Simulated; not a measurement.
C2H4 beside C2F4: one fragment in the basis of the whole pair (the partner's atoms are ghosts).

Input (in.yaml):

```yaml
crystal:
  periodic: [false, false, false]
  atoms:
    - {symbol: F, position_ang: [0.574693, 1.108975, 3.131636]}
    - {symbol: C, position_ang: [-0.292252, 0.263600, 2.632077]}
    - {symbol: F, position_ang: [-1.531106, 0.539628, 2.955890]}
    - {symbol: C, position_ang: [0.048687, -0.764498, 1.878088]}
    - {symbol: F, position_ang: [1.288047, -1.040691, 1.552429]}
    - {symbol: F, position_ang: [-0.818224, -1.610383, 1.376799]}
basis:
  gaussian:
    orbitals: "def2-TZVPPD.json"
    ghost_atoms:
      - {symbol: C, position_ang: [0.069005, 0.602373, -2.811843]}
      - {symbol: C, position_ang: [0.173666, -0.099047, -1.694928]}
      - {symbol: H, position_ang: [0.909264, 1.155023, -3.218145]}
      - {symbol: H, position_ang: [-0.860640, 0.651402, -3.368537]}
      - {symbol: H, position_ang: [-0.666124, -0.655208, -1.292144]}
      - {symbol: H, position_ang: [1.105186, -0.151075, -1.141423]}
hamiltonian: {xc: pbe, dispersion: d4}
```

The basis file named in the input lies beside it (Basis Set Exchange, JSON).

Run by:

```bash
dft run in.yaml --threads 2 --pin off --events-out ev --progress --plain --max-ram 32768MiB --backend cuda --devices 0, --max-vram 18GiB
```

Output of the program:

```
Functional definition: PBE
  name "PBE"
  cite "Perdew, Burke & Ernzerhof, Phys. Rev. Lett. 77, 3865 (1996) doi:10.1103/PhysRevLett.77.3865"
  parent pbe
  parameter kappa = 0.804
  parameter beta = 0.06672455060314922
  exchange = pbe_x(kappa = kappa, mu = beta*pi^2/3)
  correlation = pbe_c(beta = beta)
1656 factors; their error is unknown
mean field evaluation 1: about -12930.5882 eV, gradient 3.9e1 eV
mean field evaluation 2: about -12930.5205 eV, gradient 4.2e1 eV
mean field evaluation 4: about -12932.9583 eV, gradient 2.7e0 eV
mean field evaluation 8: about -12932.9670 eV, gradient 3.0e-2 eV
mean field evaluation 16: about -12932.9528 eV, gradient 3.2e-5 eV
mean field -12932.95278409 eV, -475.2772485449 hartree, gradient 3.2e-5 eV, S^2 0.000000; 0 other end points of the search recorded, 0 dependent functions left out
reference -12932.95284548 eV, -475.2772508009 hartree; 24, 24 occupied and 352, 352 virtual orbitals, 1656 factors
Total energy: -12933.04445652 eV, -475.2806174449 hartree
```

Hardware: 2 CPU threads of an AMD EPYC 7R13 and a share of one NVIDIA H100, shared host. Wall time 2.5 s; peak host memory 0.87 GiB.
